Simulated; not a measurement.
### Question
BaTe (rock salt, Fm-3m) is relaxed with DFT-PBE with PAW potentials. What lattice parameters of the conventional cell result?

### Answer
a = 7.065 Å.

### Question
Is it a metal or does it have a gap at this level?

### Answer
A gap of 1.66 eV, indirect.

Measured, for comparison: gap (eV) 3.08 [optical gap; below room temperature; 113 K; as given in M J Lucero, T M Henderson, G E Scuseria, Journal of Physics Condensed Matter (2012), arXiv:1111.4515] against 1.66; a (Å) 7.007 [room temperature; as given in M J Lucero, T M Henderson, G E Scuseria, Journal of Physics Condensed Matter (2012), arXiv:1111.4515] against 7.065. The calculation is for a static lattice.

The PBE relaxation kept the symmetry of its start. Spin–orbit coupling is left out.

Potentials: the later of the program's two PAW sets.
